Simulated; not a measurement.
# SiO₂ (singlet): correlated methods under varied settings, part 2 of 2

Gaussian basis; the settings change from run to run. The steps go on from the part before.

## (3) CCSDT on UHF/6-31G

Contents of in.yaml:

```yaml
crystal:
  periodic: [false, false, false]
  atoms:
    - {symbol: Si, position_ang: [0.000000, -0.471221, 0.000000]}
    - {symbol: O, position_ang: [0.000000, 0.413593, -1.306543]}
    - {symbol: O, position_ang: [0.000000, 0.413593, 1.306543]}
basis:
  gaussian: {orbitals: 6-31G}
magnetization: {spin_polarized: true, initial_magnetization: 0}
correlation: {method: ccsdt, electrons: valence}
output: {forces: true}
```

Launch:

```bash
$ dft run in.yaml --threads 1 --pin off --events-out ev --progress --plain --max-ram 2393MiB
```

Standard output:

```text
Functional definition: HF
  name "HF"
  cite "Fock, Z. Phys. 61, 126 (1930) doi:10.1007/BF01340294"
  parent pbe
  exchange = exact_x
  correlation = 0
572 factors; integrals over basis functions are off by at most 4.1e-8 eV
mean field evaluation 1: about -11920.9438 eV, gradient 3.9e1 eV
mean field evaluation 2: about -11921.0253 eV, gradient 4.0e1 eV
mean field evaluation 4: about -11929.3720 eV, gradient 2.7e0 eV
mean field evaluation 8: about -11929.5235 eV, gradient 1.7e-1 eV
mean field evaluation 16: about -11929.8501 eV, gradient 2.1e0 eV
mean field evaluation 32: about -11931.3038 eV, gradient 4.0e-4 eV
mean field evaluation 64: about -11930.9616 eV, gradient 9.9e-1 eV
mean field evaluation 96: about -11929.7210 eV, gradient 1.1e-2 eV
mean field evaluation 128: about -11929.2879 eV, gradient 1.2e0 eV
mean field evaluation 160: about -11930.8825 eV, gradient 9.3e-1 eV
mean field evaluation 192: about -11929.7177 eV, gradient 3.2e-4 eV
mean field evaluation 224: about -11930.8966 eV, gradient 2.9e0 eV
mean field evaluation 256: about -11929.4001 eV, gradient 4.3e-1 eV
mean field evaluation 288: about -11930.4796 eV, gradient 6.9e-1 eV
mean field evaluation 320: about -11929.6585 eV, gradient 1.2e0 eV
mean field evaluation 352: about -11929.6994 eV, gradient 7.7e-2 eV
mean field evaluation 384: about -11931.3032 eV, gradient 6.7e-2 eV
mean field evaluation 416: about -11930.3822 eV, gradient 3.1e-2 eV
mean field evaluation 448: about -11930.3824 eV, gradient 2.9e-3 eV
mean field evaluation 480: about -11926.4785 eV, gradient 1.2e1 eV
mean field evaluation 512: about -11927.1628 eV, gradient 1.1e1 eV
mean field evaluation 544: about -11922.8577 eV, gradient 1.5e1 eV
mean field evaluation 576: about -11929.7177 eV, gradient 3.0e-4 eV
mean field evaluation 608: about -11926.1770 eV, gradient 8.5e0 eV
mean field evaluation 640: about -11922.8292 eV, gradient 1.1e-3 eV
mean field evaluation 672: about -11926.5898 eV, gradient 4.3e-2 eV
mean field evaluation 704: about -11924.4022 eV, gradient 1.1e-1 eV
mean field evaluation 736: about -11924.2227 eV, gradient 8.6e-3 eV
mean field evaluation 768: about -11924.4409 eV, gradient 1.1e0 eV
mean field evaluation 800: about -11923.2495 eV, gradient 5.1e-3 eV
mean field evaluation 832: about -11923.2057 eV, gradient 6.6e-3 eV
mean field evaluation 864: about -11923.2934 eV, gradient 2.3e-1 eV
mean field evaluation 896: about -11924.2411 eV, gradient 9.0e0 eV
mean field evaluation 928: about -11921.6625 eV, gradient 3.8e0 eV
mean field evaluation 960: about -11921.7433 eV, gradient 4.7e-4 eV
mean field evaluation 992: about -11924.3953 eV, gradient 2.3e0 eV
mean field evaluation 1024: about -11929.7177 eV, gradient 2.6e-4 eV
mean field evaluation 1056: about -11929.7210 eV, gradient 3.8e-6 eV
mean field evaluation 1088: about -11930.8789 eV, gradient 6.7e-1 eV
mean field evaluation 1120: about -11929.7122 eV, gradient 5.8e-1 eV
mean field evaluation 1152: about -11928.7009 eV, gradient 6.4e0 eV
mean field evaluation 1184: about -11924.3068 eV, gradient 3.3e0 eV
mean field evaluation 1216: about -11929.5246 eV, gradient 5.1e-2 eV
mean field evaluation 1248: about -11930.9030 eV, gradient 1.0e-1 eV
mean field evaluation 1280: about -11929.7164 eV, gradient 1.9e-1 eV
mean field evaluation 1312: about -11928.1071 eV, gradient 1.0e1 eV
mean field evaluation 1344: about -11929.2699 eV, gradient 5.6e-1 eV
mean field evaluation 1376: about -11930.9034 eV, gradient 8.1e-4 eV
mean field evaluation 1408: about -11931.3038 eV, gradient 3.5e-2 eV
mean field evaluation 1440: about -11929.6540 eV, gradient 1.5e0 eV
mean field evaluation 1472: about -11930.3739 eV, gradient 1.9e0 eV
mean field evaluation 1504: about -11930.3275 eV, gradient 5.7e-1 eV
mean field evaluation 1536: about -11930.5078 eV, gradient 8.9e-1 eV
mean field evaluation 1568: about -11931.2336 eV, gradient 2.0e0 eV
mean field evaluation 1600: about -11929.1535 eV, gradient 8.1e0 eV
mean field evaluation 1632: about -11929.4021 eV, gradient 1.2e-3 eV
mean field evaluation 1664: about -11930.3726 eV, gradient 2.1e-1 eV
mean field evaluation 1696: about -11930.3824 eV, gradient 7.1e-4 eV
mean field evaluation 1728: about -11930.2073 eV, gradient 4.5e-1 eV
mean field evaluation 1760: about -11931.1997 eV, gradient 8.7e-1 eV
mean field evaluation 1792: about -11928.0702 eV, gradient 4.8e0 eV
mean field -11931.30384273 eV, -438.4673288923 hartree, gradient 2.0e-6 eV, S^2 1.020484; 25 other end points of the search recorded, 0 dependent functions left out
determinant -11931.30384273 eV, -438.4673288923 hartree, with singles and doubles -11938.93483111 eV, -438.7477625428 hartree
determinant -11930.90339525 eV, -438.4526127188 hartree, with singles and doubles -11938.21921059 eV, -438.7214639736 hartree
determinant -11930.38236699 eV, -438.4334652834 hartree, with singles and doubles -11937.69572376 eV, -438.7022261874 hartree
determinant -11930.22583855 eV, -438.4277129692 hartree, with singles and doubles -11937.97805736 eV, -438.7126017559 hartree
determinant -11929.72097478 eV, -438.4091595678 hartree, with singles and doubles -11938.94933053 eV, -438.7482953866 hartree
determinant -11929.71767131 eV, -438.4090381676 hartree, with singles and doubles -11938.14817524 eV, -438.7188534724 hartree
determinant -11929.40206968 eV, -438.3974400216 hartree, with singles and doubles -11935.61749077 eV, -438.6258525338 hartree
determinant -11928.24608403 eV, -438.3549583324 hartree, with singles and doubles -11934.33053225 eV, -438.5785576805 hartree
determinant -11931.30384273 eV, -438.4673288923 hartree, with singles and doubles -11939.10745085 eV, -438.7541062009 hartree
determinant -11929.72097478 eV, -438.4091595678 hartree, with singles and doubles -11939.02793416 eV, -438.7511840165 hartree
determinant -11929.52460074 eV, -438.4019429549 hartree, with singles and doubles -11939.02464517 eV, -438.7510631485 hartree
7 core orbitals not correlated: weight in the atoms' cores, before any rotation towards them, 1.000 or more for the frozen orbitals, at most 0.000 for the correlated occupied ones
reference -11931.30384273 eV, -438.4673288923 hartree; 8, 8 occupied and 16, 16 virtual orbitals, 572 factors
second order -6.41282697 eV of doubles, -0.00000000 eV of singles
cycle   1  -6.47384883 eV  change   -6.1e-2 eV  update   1.5e-1
cycle   2  -7.00316125 eV  change   -5.3e-1 eV  update   8.1e-2
cycle   3  -7.49550074 eV  change   -4.9e-1 eV  update   7.3e-2
cycle   4  -7.67426065 eV  change   -1.8e-1 eV  update   5.3e-2
cycle   5  -7.89638169 eV  change   -2.2e-1 eV  update   4.3e-2
cycle   6  -7.97311472 eV  change   -7.7e-2 eV  update   2.6e-2
cycle   7  -8.07740150 eV  change   -1.0e-1 eV  update   2.1e-2
cycle   8  -8.06478761 eV  change    1.3e-2 eV  update   1.5e-2
cycle   9  -8.13199816 eV  change   -6.7e-2 eV  update   1.4e-2
cycle  10  -8.14698066 eV  change   -1.5e-2 eV  update   1.1e-2
cycle  11  -8.17994584 eV  change   -3.3e-2 eV  update   1.0e-2
cycle  12  -8.21585069 eV  change   -3.6e-2 eV  update   9.0e-3
cycle  13  -8.23472896 eV  change   -1.9e-2 eV  update   7.6e-3
cycle  14  -8.25755731 eV  change   -2.3e-2 eV  update   6.4e-3
cycle  15  -8.28765338 eV  change   -3.0e-2 eV  update   5.3e-3
cycle  16  -8.29396723 eV  change   -6.3e-3 eV  update   4.0e-3
cycle  17  -8.29917502 eV  change   -5.2e-3 eV  update   3.2e-3
cycle  18  -8.29964293 eV  change   -4.7e-4 eV  update   2.3e-3
cycle  19  -8.29532604 eV  change    4.3e-3 eV  update   1.5e-3
cycle  20  -8.29640666 eV  change   -1.1e-3 eV  update   9.0e-4
cycle  21  -8.29636756 eV  change    3.9e-5 eV  update   5.7e-4
cycle  22  -8.29684223 eV  change   -4.7e-4 eV  update   4.0e-4
cycle  23  -8.29767280 eV  change   -8.3e-4 eV  update   3.1e-4
cycle  24  -8.29807535 eV  change   -4.0e-4 eV  update   2.2e-4
cycle  25  -8.29853801 eV  change   -4.6e-4 eV  update   1.6e-4
cycle  26  -8.29893559 eV  change   -4.0e-4 eV  update   1.2e-4
cycle  27  -8.29933901 eV  change   -4.0e-4 eV  update   8.5e-5
cycle  28  -8.29950053 eV  change   -1.6e-4 eV  update   6.1e-5
cycle  29  -8.29966316 eV  change   -1.6e-4 eV  update   4.8e-5
cycle  30  -8.29973112 eV  change   -6.8e-5 eV  update   3.6e-5
cycle  31  -8.29977915 eV  change   -4.8e-5 eV  update   2.6e-5
cycle  32  -8.29981271 eV  change   -3.4e-5 eV  update   1.7e-5
cycle  33  -8.29982726 eV  change   -1.5e-5 eV  update   1.1e-5
cycle  34  -8.29983890 eV  change   -1.2e-5 eV  update   6.4e-6
cycle  35  -8.29983977 eV  change   -8.7e-7 eV  update   4.5e-6
cycle  36  -8.29984304 eV  change   -3.3e-6 eV  update   2.9e-6
cycle  37  -8.29984545 eV  change   -2.4e-6 eV  update   1.8e-6
cycle  38  -8.29984662 eV  change   -1.2e-6 eV  update   1.3e-6
cycle  39  -8.29984760 eV  change   -9.7e-7 eV  update   9.9e-7
cycle  40  -8.29984780 eV  change   -2.0e-7 eV  update   7.8e-7
cycle  41  -8.29984794 eV  change   -1.4e-7 eV  update   6.4e-7
cycle  42  -8.29984801 eV  change   -6.8e-8 eV  update   4.8e-7
cycle  43  -8.29984825 eV  change   -2.4e-7 eV  update   3.7e-7
cycle  44  -8.29984845 eV  change   -2.0e-7 eV  update   3.0e-7
cycle  45  -8.29984892 eV  change   -4.7e-7 eV  update   2.7e-7
cycle  46  -8.29984916 eV  change   -2.4e-7 eV  update   2.2e-7
cycle  47  -8.29984964 eV  change   -4.7e-7 eV  update   2.0e-7
cycle  48  -8.29984978 eV  change   -1.5e-7 eV  update   1.6e-7
cycle  49  -8.29984998 eV  change   -2.0e-7 eV  update   1.3e-7
cycle  50  -8.29985010 eV  change   -1.2e-7 eV  update   1.3e-7
cycle  51  -8.29985019 eV  change   -9.1e-8 eV  update   1.1e-7
cycle  52  -8.29985036 eV  change   -1.6e-7 eV  update   9.9e-8
the calculation of the forces begins
Total energy: -11939.60369309 eV, -438.7723427671 hartree
Atom 0 at     0.000000    -0.471221     0.000000 Å, force    -0.000000    -0.819910    -0.000002 eV/Å
Atom 1 at     0.000000     0.413593    -1.306543 Å, force     0.000000     0.409955    -4.272178 eV/Å
Atom 2 at     0.000000     0.413593     1.306543 Å, force     0.000000     0.409956     4.272180 eV/Å
Dipole moment:     0.000000    -0.725796     0.000000 e Å
```

Run time: 72 s. Hardware: 1 thread of Arm Neoverse V2, shared host; peak memory 0.55 GiB.

From the report: ⟨S²⟩ of the determinant 1.020 (pure singlet: 0.00); correlation -8.2999 eV; T1 0.161; largest double amplitude 0.20. The determinant of CCSDT (⟨S²⟩ 1.02) is far from a pure spin state, so its energy mixes those of several spin states; high orders of coupled cluster remove much of that, low ones don't.

## (4) CCSD(T)/def2-SVP

Edit in.yaml of step 3 so:

```diff
@@ -7,5 +7,5 @@
 basis:
-  gaussian: {orbitals: 6-31G}
+  gaussian: {orbitals: def2-SVP}
 magnetization: {spin_polarized: true, initial_magnetization: 0}
-correlation: {method: ccsdt, electrons: valence}
-output: {forces: true}
+hamiltonian: {xc: {name: B3LYP}}
+correlation: {method: ccsd_t, electrons: outside_noble_gas}
```

The command is unchanged.

Standard output:

```text
Functional definition: B3LYP
  name "B3LYP"
  cite "Stephens, Devlin, Chabalowski & Frisch, J. Phys. Chem. 98, 11623 (1994) doi:10.1021/j100096a001"
  cite "Becke, Phys. Rev. A 38, 3098 (1988) doi:10.1103/PhysRevA.38.3098"
  cite "Lee, Yang & Parr, Phys. Rev. B 37, 785 (1988) doi:10.1103/PhysRevB.37.785"
  cite "Vosko, Wilk & Nusair, Can. J. Phys. 58, 1200 (1980) doi:10.1139/p80-159"
  parameter a0 = 0.2
  parameter ax = 0.72
  parameter ac = 0.81
  exchange = (1 - a0 - ax)*slater_x + ax*b88_x + a0*exact_x
  correlation = (1 - ac)*vwn_rpa_c + ac*lyp_c
422 factors; integrals over basis functions are off by at most 5.4e-4 eV
mean field evaluation 1: about -11947.0758 eV, gradient 6.0e1 eV
mean field evaluation 2: about -11947.0979 eV, gradient 6.0e1 eV
mean field evaluation 4: about -11963.2836 eV, gradient 1.1e1 eV
mean field evaluation 8: about -11963.7614 eV, gradient 2.0e-1 eV
mean field evaluation 16: about -11963.7668 eV, gradient 9.8e-5 eV
mean field evaluation 32: about -11963.9472 eV, gradient 3.1e-6 eV
mean field evaluation 64: about -11963.9472 eV, gradient 7.8e-6 eV
mean field evaluation 96: about -11963.7668 eV, gradient 8.8e-4 eV
mean field evaluation 128: about -11936.5763 eV, gradient 1.5e1 eV
mean field evaluation 160: about -11963.9253 eV, gradient 1.4e0 eV
mean field -11963.94723112 eV, -439.6669512891 hartree, gradient 3.1e-6 eV, S^2 0.594420; 12 other end points of the search recorded, 0 dependent functions left out
7 core orbitals not correlated: weight in the atoms' cores, before any rotation towards them, 1.000 or more for the frozen orbitals, at most 0.000 for the correlated occupied ones
reference -11927.21377754 eV, -438.3170217689 hartree; 8, 8 occupied and 31, 31 virtual orbitals, 422 factors
second order -13.33545852 eV of doubles, -0.60493067 eV of singles
cycle   1  -11.98531744 eV  change     2.0e0 eV  update   1.9e-1
cycle   2  -12.82189630 eV  change   -8.4e-1 eV  update   1.1e-1
cycle   3  -12.96472248 eV  change   -1.4e-1 eV  update   2.2e-2
cycle   4  -12.99301117 eV  change   -2.8e-2 eV  update   1.5e-2
cycle   5  -12.99438906 eV  change   -1.4e-3 eV  update   1.1e-2
cycle   6  -12.99388346 eV  change    5.1e-4 eV  update   8.8e-3
cycle   7  -12.99094755 eV  change    2.9e-3 eV  update   6.5e-3
cycle   8  -12.99602028 eV  change   -5.1e-3 eV  update   4.1e-3
cycle   9  -12.99964625 eV  change   -3.6e-3 eV  update   2.8e-3
cycle  10  -12.99952907 eV  change    1.2e-4 eV  update   1.9e-3
cycle  11  -13.00165549 eV  change   -2.1e-3 eV  update   1.2e-3
cycle  12  -13.00249190 eV  change   -8.4e-4 eV  update   7.8e-4
cycle  13  -13.00218258 eV  change    3.1e-4 eV  update   4.1e-4
cycle  14  -13.00265889 eV  change   -4.8e-4 eV  update   2.0e-4
cycle  15  -13.00231644 eV  change    3.4e-4 eV  update   9.9e-5
cycle  16  -13.00235623 eV  change   -4.0e-5 eV  update   5.8e-5
cycle  17  -13.00235337 eV  change    2.9e-6 eV  update   3.4e-5
cycle  18  -13.00233466 eV  change    1.9e-5 eV  update   2.1e-5
cycle  19  -13.00234513 eV  change   -1.0e-5 eV  update   9.6e-6
perturbative correction -0.66541445 eV, -0.0244535299 hartree
WARN: the results are in doubt because among natural orbitals full CI differs from the method by -0.081 eV
Total energy: -11940.88153712 eV, -438.8193026689 hartree
In doubt: among natural orbitals full CI differs from the method by -0.081 eV
```

Run time: 8.5 s. Hardware: 1 thread of Arm Neoverse V2, shared host.

From the report: ⟨S²⟩ of the determinant 0.594 (pure singlet: 0.00); correlation -13.6678 eV; T1 0.029; largest double amplitude 0.08. The determinant of CCSD(T) (⟨S²⟩ 0.59) is far from a pure spin state, so its energy mixes those of several spin states; high orders of coupled cluster remove much of that, low ones don't. The orbitals are Kohn-Sham ones, so correlation energy and T1 don't compare with those on Hartree-Fock orbitals. Mind the lines of doubt at the end of the log.

## (5) All runs side by side

 † marks a result that the program doubts.

```tsv
level	correlated	functions	energy (eV)	time
BCCD on UHF/cc-pVDZ †	outside noble gas	46	-11946.2987	14 s
CCSDT on UHF/6-31G	valence	31	-11939.6037	72 s
CCSD(T)/def2-SVP (on B3LYP orbitals) †	outside noble gas	46	-11940.8815	8.5 s
```

## (6) Summary of results

What follows sums up all 2 parts.

```
quantity                                          value
    runs                                              3
quickest  CCSD(T)/def2-SVP (on B3LYP orbitals) †, 8.5 s
 slowest                       CCSDT on UHF/6-31G, 72 s
```

Total energies in different bases, with other cores or another treatment of relativity can't be set against each other. CCSDT on UHF/6-31G took 8 times as long as CCSD(T)/def2-SVP (on B3LYP orbitals) †; the jobs differ in more than the method.
